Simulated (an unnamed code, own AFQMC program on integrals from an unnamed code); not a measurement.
# SiNF (singlet): AFQMC on the coupled-cluster ladder at distance F1–Si2 = 2.915 Å, cc-pVDZ, part 2 of 2

unnamed code, Gaussian basis, and an in-house AFQMC program on its integrals; all values are calculated; cc-pVDZ, frozen cores. Earlier steps stand in the parts before.

### Step 12. CCSD(T) on UHF

File in.yaml:

```yaml
crystal:
  periodic: [false, false, false]
  atoms:
    - {symbol: F, position_ang: [0.000000, 0.000000, 2.462467]}
    - {symbol: Si, position_ang: [0.000000, 0.000000, -0.452533]}
    - {symbol: N, position_ang: [0.000000, 0.000000, -2.009933]}
basis:
  gaussian: {orbitals: cc-pVDZ}
magnetization: {spin_polarized: true, initial_magnetization: 0}
correlation: {method: ccsd_t, electrons: outside_noble_gas, hamiltonian_folder: ham}
```

The run is started by

```bash
dft run in.yaml --threads 1 --pin off --events-out ev --progress --plain --max-ram 1382MiB
```

The program printed, shortened:

```text
Functional definition: HF
  name "HF"
  cite "Fock, Z. Phys. 61, 126 (1930) doi:10.1007/BF01340294"
  parent pbe
[...]
452 factors; integrals over basis functions are off by at most 7.5e-4 eV
[...]
mean field -12044.97072927 eV, -442.6445099263 hartree, gradient 2.7e-6 eV, S^2 1.335929; 42 other end points of the search recorded, 0 dependent functions left out
determinant -12044.97072927 eV, -442.6445099263 hartree, with singles and doubles -12055.38585417 eV, -443.0272587067 hartree
determinant -12044.95449196 eV, -442.6439132163 hartree, with singles and doubles -12055.61998912 eV, -443.0358630076 hartree
determinant -12044.94499149 eV, -442.6435640802 hartree, with singles and doubles -12055.57685324 eV, -443.0342777932 hartree
determinant -12044.93780755 eV, -442.6433000753 hartree, with singles and doubles -12055.21735336 eV, -443.0210664163 hartree
[...]
determinant -12043.87687052 eV, -442.6043113585 hartree, with singles and doubles -12055.17681001 eV, -443.0195764757 hartree
determinant -12043.79413635 eV, -442.6012709342 hartree, with singles and doubles -12055.46467103 eV, -443.0301551730 hartree
determinant -12043.78498185 eV, -442.6009345122 hartree, with singles and doubles -12055.32868926 eV, -443.0251579352 hartree
7 core orbitals not correlated: weight in the atoms' cores, before any rotation towards them, 1.000 or more for the frozen orbitals, at most 0.000 for the correlated occupied ones
reference -12044.95449196 eV, -442.6439132163 hartree; 8, 8 occupied and 31, 31 virtual orbitals, 452 factors
second order -9.31659191 eV of doubles, -0.00000000 eV of singles
cycle   1  -10.68874294 eV  change   -1.0e-6 eV  update   4.1e-6
perturbative correction -0.37052136 eV, -0.0136164088 hartree
WARN: the results are in doubt because among natural orbitals full CI differs from the method by -0.176 eV
Total energy: -12056.01375626 eV, -443.0503336830 hartree
In doubt: among natural orbitals full CI differs from the method by -0.176 eV
```

Wall time 36 s (1 thread of Arm Neoverse V1, shared host).

From the report: ⟨S²⟩ of the determinant 1.446 (pure singlet: 0.00); correlation -11.0593 eV; T1 0.063; largest double amplitude 0.10. The determinant of CCSD(T) (⟨S²⟩ 1.45) is far from a pure spin state, so its energy mixes those of several spin states; high orders of coupled cluster remove much of that, low ones don't. The program marks this result as in doubt; its last lines say why.

This run also writes the integrals to the folder ham.

### Step 13. Phaseless AFQMC, CISD trial on UHF

It reads the integrals that the CCSD(T) run on this determinant wrote.

The run is started by

```bash
afqmc ham --method phaseless --trial cisd --walkers 60 --populations 1 --least-time 40 --time-step 0.005 --steps-per-block 50 --equilibration-blocks 40 --max-blocks 300 --target-error 0.00096 --factor-cut 1e-05 --start spin_pure --seed 6334 --release-times 0.24,0.51,0.99,1.62,2.4 --release-step 0.03 --release-every 4 --taylor-order 6
```

The program printed:

```text
orbitals 39  electrons 8 8  factors 267 of 452
reference energy -442.64391322 Eh
CCSD correlation -0.39280385 Eh in 20 cycles, weight of the determinant in the CISD state 0.7401
energy of the start -442.958008 Eh
 block  time / (1/Eh)  mean weight  energy / Eh
     1     0.250  1.0014  -442.995796
     2     0.500  1.0029  -443.020749
     3     0.750  0.9986  -443.049824
     4     1.000  0.9993  -443.040911
     5     1.250  1.0024  -443.045901
     6     1.500  1.0002  -443.060466
     7     1.750  1.0026  -443.058707
     8     2.000  1.0028  -443.043136
     9     2.250  0.9983  -443.057177
    10     2.500  1.0006  -443.049421
    17     4.250  0.9990  -443.070498
    25     6.250  0.9994  -443.058280
    33     8.250  0.9963  -443.079904
    41    10.250  1.0001  -443.062016
    49    12.250  0.9989  -443.044806
    57    14.250  1.0042  -443.046242
    65    16.250  1.0013  -443.074810
    73    18.250  1.0020  -443.049541
    81    20.250  0.9988  -443.077191
    89    22.250  0.9975  -443.039021
    97    24.250  0.9997  -443.068102
   105    26.250  1.0008  -443.072341
   113    28.250  1.0014  -443.038464
   121    30.250  1.0035  -443.062422
   129    32.250  0.9992  -443.032233
   137    34.250  0.9992  -443.069059
   145    36.250  0.9999  -443.074367
   153    38.250  0.9982  -443.065961
   161    40.250  1.0027  -443.065338
   169    42.250  0.9999  -443.094952
   177    44.250  1.0004  -443.092349
   185    46.250  1.0017  -443.074302
   193    48.250  1.0035  -443.055164
   201    50.250  0.9995  -443.066817
   209    52.250  1.0017  -443.063717
   217    54.250  1.0033  -443.043066
   225    56.250  0.9992  -443.078978
   233    58.250  1.0028  -443.047139
   241    60.250  1.0025  -443.048311
   249    62.250  1.0028  -443.046241
   257    64.250  0.9966  -443.052970
   265    66.250  1.0042  -443.065300
   273    68.250  0.9978  -443.096097
   281    70.250  1.0012  -443.046954
   289    72.250  1.0008  -443.061370
   297    74.250  0.9927  -443.037061
   305    76.250  1.0025  -443.043549
   313    78.250  0.9989  -443.053530
   321    80.250  1.0024  -443.110781
   329    82.250  0.9986  -443.076091
   337    84.250  1.0023  -443.042134
blocks merged  error / Eh  count
     1  0.000865  300
     2  0.001059  150
     4  0.001083  75
     8  0.001199  37
    16  0.001199  18
    32  0.001504  9
released: time / (1/Eh)  energy / Eh  error  mean overlap
  0.24  -443.055520  0.001811  0.9973
  0.51  -443.058243  0.001890  0.9901
  0.99  -443.058309  0.003105  1.0072
  1.62  -443.060307  0.004121  1.0358
  2.40  -443.058779  0.005834  0.9933
energy -443.055295 +/- 0.001199 Eh
```

Energy -12056.1488 ± 0.0326 eV. Caveats: constraint bias not in the error; large difference.

### Step 14. Phaseless AFQMC, single-determinant trial on UHF

It reads the integrals that the CCSD(T) run on this determinant wrote.

The run is started by

```bash
afqmc ham --method phaseless --trial hf --walkers 120 --populations 1 --least-time 40 --time-step 0.005 --steps-per-block 20 --equilibration-blocks 160 --max-blocks 600 --target-error 0.00288 --factor-cut 1e-05 --start spin_pure --seed 6170 --taylor-order 6
```

The program printed:

```text
orbitals 39  electrons 8 8  factors 267 of 452
reference energy -442.64391322 Eh
CCSD correlation -0.39280385 Eh in 20 cycles, weight of the determinant in the CISD state 0.7401
energy of the start -442.658813 Eh
 block  time / (1/Eh)  mean weight  energy / Eh
     1     0.100  1.0032  -442.788162
     2     0.200  1.0044  -442.850721
     3     0.300  1.0023  -442.904896
     4     0.400  1.0009  -442.949976
     5     0.500  1.0016  -442.977548
     6     0.600  1.0013  -443.019157
     7     0.700  1.0011  -443.022717
     8     0.800  1.0028  -443.037681
     9     0.900  1.0028  -443.045386
    10     1.000  0.9996  -443.022943
    15     1.500  0.9999  -443.028275
    29     2.900  0.9995  -443.029294
    43     4.300  0.9985  -443.045529
    57     5.700  0.9985  -443.051176
    71     7.100  1.0028  -443.146960
    85     8.500  1.0023  -443.042866
    99     9.900  1.0015  -443.107218
   113    11.300  1.0012  -443.032068
   127    12.700  0.9999  -443.071697
   141    14.100  1.0020  -443.088905
   155    15.500  1.0015  -443.057852
   169    16.900  0.9996  -443.146649
   183    18.300  0.9998  -443.056599
   197    19.700  0.9996  -443.072806
   211    21.100  0.9983  -443.064814
   225    22.500  1.0047  -443.061570
   239    23.900  1.0023  -443.088322
   253    25.300  0.9998  -443.045633
   267    26.700  1.0015  -443.055414
   281    28.100  1.0018  -443.011044
   295    29.500  0.9949  -443.027358
   309    30.900  1.0018  -443.072268
   323    32.300  1.0025  -443.064968
   337    33.700  1.0018  -443.050621
   351    35.100  0.9978  -443.058630
   365    36.500  1.0004  -443.030287
   379    37.900  1.0013  -443.041384
   393    39.300  0.9991  -443.039738
   407    40.700  1.0010  -443.024941
   421    42.100  0.9987  -443.049314
   435    43.500  0.9998  -443.041771
   449    44.900  1.0019  -443.073900
   463    46.300  0.9978  -443.045209
   477    47.700  1.0046  -443.058386
   491    49.100  1.0005  -443.062033
   505    50.500  1.0008  -443.079300
   519    51.900  1.0019  -443.071122
   533    53.300  1.0015  -443.081481
   547    54.700  1.0011  -443.059440
blocks merged  error / Eh  count
     1  0.001513  400
     2  0.001976  200
     4  0.002410  100
     8  0.002640  50
    16  0.002877  25
    32  0.002608  12
energy -443.057467 +/- 0.002877 Eh
```

Energy -12056.2079 ± 0.0783 eV. Caveats: constraint bias not in the error; large difference.

### Step 15. All levels side by side

On the RHF determinant, counted from CCSD(T) (a yardstick, not exact):

| level | energy (eV) | from CCSD(T) (meV) | statistical error (meV) |
| --- | --- | --- | --- |
| HF | -12040.2701 | +16431.6 |  |
| MP2 | -12054.8270 | +1874.6 |  |
| CCSD | -12054.7414 | +1960.2 |  |
| CCSD(T) | -12056.7016 | 0.0 |  |
| Phaseless AFQMC, CISD trial, step 0.005, 60 walkers | -12055.8337 | +867.9 | 76.1 |
| Phaseless AFQMC, single-determinant trial, step 0.005, 120 walkers | -12054.7698 | +1931.8 | 174.1 |

On the UHF determinant, counted from CCSD(T) (a yardstick, not exact):

| level | energy (eV) | from CCSD(T) (meV) | statistical error (meV) |
| --- | --- | --- | --- |
| HF | -12044.9545 | +11059.3 |  |
| MP2 | -12054.2711 | +1742.7 |  |
| CCSD | -12055.6432 | +370.5 |  |
| CCSD(T) | -12056.0138 | 0.0 |  |
| Phaseless AFQMC, CISD trial, step 0.005, 60 walkers | -12056.1488 | -135.0 | 32.6 |
| Phaseless AFQMC, single-determinant trial, step 0.005, 120 walkers | -12056.2079 | -194.1 | 78.3 |

The functionals' totals stand on their own zeros and serve differences with other points: PBE -12069.992 eV; r2SCAN -12075.418 eV; PBE0 -12070.268 eV; B3LYP -12078.485 eV; wB97M-V -12076.303 eV; B2PLYP -12071.338 eV.

### Step 16. Outcome

The summary covers parts 1 to 2.

| quantity | value |
| --- | --- |
| Phaseless AFQMC, CISD trial on RHF from CCSD(T) | +867.9 ± 76.1 meV |
| Phaseless AFQMC, single-determinant trial on RHF from CCSD(T) | +1931.8 ± 174.1 meV |
| Phaseless AFQMC, CISD trial on UHF from CCSD(T) | -135.0 ± 32.6 meV |
| Phaseless AFQMC, single-determinant trial on UHF from CCSD(T) | -194.1 ± 78.3 meV |

**Reading.** On RHF the phaseless walk with the CISD trial lies +867.9 meV from CCSD(T), 11 times its error bar. A single-determinant trial moves the result by +1063.9 meV. On UHF the phaseless walk with the CISD trial lies -135.0 meV from CCSD(T), 4 times its error bar. Error bars are statistical and leave out the constraint, the time step and what remains of the start.
